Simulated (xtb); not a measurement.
**HNC (hydrogen isocyanide) at GFN-FF**

We compute energy and forces of HNC (hydrogen isocyanide). 

The results are computed with xtb 6.7.1.

5 further runs of the same task are left out: 5 set aside as unsound or not needed.

**Measured values to compare with.**

From NIST CCCBDB, for the gas: dipole moment 3.05 D.

The results are compared with them further down.

**1. Starting point**

HNC has 3 atoms, charge 0, and is taken as a singlet. SMILES: `[C-]#[NH+]`. The shape is that of a PBE0-D4/def2-TZVP optimisation.

Bond lengths: C1–N2 1.163 Å, N2–H3 0.997 Å. Angles: C1–N2–H3 180.0°.

**2. Energy and forces at GFN-FF**

Contents of in.coord:

```
$coord angs
    -0.6234700     0.8835200    -0.2415400  C
     0.0314100    -0.0440700     0.0122000  N
     0.5920600    -0.8394500     0.2293400  H
$end
```

Command:

```
$ xtb in.coord --grad --gff > run.log 2> xtb.err
```

Standard output:

```text
* xtb version 6.7.1
   ID    Z sym.   atoms
    1    6 C      1
    2    7 N      2
    3    1 H      3

           -------------------------------------------------
          |                Calculation Setup                |
           -------------------------------------------------

          program call               : xtb in.coord --grad --gff
          coordinate file            : in.coord
          omp threads                :                     1

          ==================== Thresholds ====================
          CN  :   150.00000
          rep :   500.00000
          disp:  2500.00000
          HB1 :   250.00000
          HB2 :   450.00000

          Pauling EN used:
          Z : 1  EN :  2.20
          Z : 6  EN :  2.55
          Z : 7  EN :  3.04
          electric field strengths (au): 0.000

           -------------------------------------------------
          |           Force Field Initialization            |
           -------------------------------------------------

          distances ...
          ----------------------------------------
          generating topology and atomic info file ...
          pair mat ...
          computing topology distances matrix with Floyd-Warshall algo ...
          making topology EEQ charges ...
          #fragments for EEQ constrain: 1
          ----------------------------------------
          generating topology and atomic info file ...
          pair mat ...
          computing topology distances matrix with Floyd-Warshall algo ...
          making topology EEQ charges ...
          #fragments for EEQ constrain: 1
          rings ...
          # BATM   0
          # H in HB   1

  atom   neighbors  erfCN metchar sp-hybrid imet pi  qest     coordinates
    1  C       1    0.98   0.00         1    0    1   0.064   -1.178188    1.669611   -0.456444
    2  N       2    1.92   0.00         1    0    1  -0.248    0.059356   -0.083280    0.023055
    3  H       1    0.98   0.00         0    0    0   0.184    1.118831   -1.586331    0.433390

          #atoms :   3
          #bonds :   2
          #angl  :   1
          #tors  :   0
          #nmol  :   1
          #optfrag :   1
           -------------------------------------------------
          |                   G F N - F F                   |
          |          A general generic force-field          |
          |                  Version 1.0.3                  |
           -------------------------------------------------
          Number of HB bonds (bound hydrogen)     6
          Number of HB bonds (unbound hydrogen)   0
          Number of XB bonds                      0

 E+G (total)                   0 d,  0 h,  0 min,  0.000 sec
 distance/D3 list               ...        0 min,  0.000 sec (  2.025%)
 non bonded repulsion           ...        0 min,  0.000 sec ( 19.847%)
 dCN                            ...        0 min,  0.000 sec (  3.606%)
 EEQ energy and q               ...        0 min,  0.000 sec (  9.372%)
 D3                             ...        0 min,  0.000 sec ( 10.412%)
 EEQ gradient                   ...        0 min,  0.000 sec (  4.241%)
 bonds                          ...        0 min,  0.000 sec (  8.014%)
 bend and torsion               ...        0 min,  0.000 sec (  4.527%)
 bonded ATM                     ...        0 min,  0.000 sec (  1.525%)
 HB/XB (incl list setup)        ...        0 min,  0.000 sec ( 15.622%)

         :::::::::::::::::::::::::::::::::::::::::::::::::::::
         ::                     SUMMARY                     ::
         :::::::::::::::::::::::::::::::::::::::::::::::::::::
         :: total energy              -0.704635522238 Eh    ::
         :: gradient norm              0.034480235395 Eh/a0 ::
         ::.................................................::
         :: bond energy               -0.720623526414 Eh    ::
         :: angle energy               0.000000015314 Eh    ::
         :: torsion energy             0.000000000000 Eh    ::
         :: repulsion energy           0.038068204558 Eh    ::
         :: electrostat energy        -0.021676726387 Eh    ::
         :: dispersion energy         -0.000403489310 Eh    ::
         :: HB energy                  0.000000000000 Eh    ::
         :: XB energy                  0.000000000000 Eh    ::
         :: bonded atm energy          0.000000000000 Eh    ::
         :: external energy            0.000000000000 Eh    ::
         :: add. restraining           0.000000000000 Eh    ::
         :: total charge               0.000000000000 e     ::
         :::::::::::::::::::::::::::::::::::::::::::::::::::::

           -------------------------------------------------
          |                Property Printout                |
           -------------------------------------------------

molecular dipole:
                 x           y           z       tot (Debye)
 q only:        0.100      -0.143       0.039       0.454

           -------------------------------------------------
          | TOTAL ENERGY               -0.704635522238 Eh   |
          | GRADIENT NORM               0.034480235395 Eh/α |
           -------------------------------------------------
########################################################################
[WARNING] Runtime exception occurred
-1- gfnff_setup: Could not read topology file.
########################################################################

------------------------------------------------------------------------
------------------------------------------------------------------------
 total:
 * wall-time:     0 d,  0 h,  0 min,  0.004 sec
 *  cpu-time:     0 d,  0 h,  0 min,  0.004 sec
 * ratio c/w:     0.968 speedup
 SCF:
 * wall-time:     0 d,  0 h,  0 min,  0.000 sec
 *  cpu-time:     0 d,  0 h,  0 min,  0.000 sec
 * ratio c/w:     1.000 speedup
```

Standard error:

```text
normal termination of xtb
```

Run time: 0.04 s. Hardware: 1 thread of AMD EPYC 7R43 (Zen 3), shared host.

**3. Summary of results**

At GFN-FF:

```
                           quantity         value
     steric energy (arbitrary zero)   -0.70464 Eh
dipole moment (from atomic charges)        0.45 D
                  dispersion energy  -1.06 kJ/mol
           largest force on an atom    1.368 eV/Å
```

What this shows: The largest force is 1.37 eV/Å: the shape isn't a stationary point for this species at this level. Experiment gives 3.05 D for the dipole moment (NIST CCCBDB), so the computed value is 2.60 D (85 %) too low.
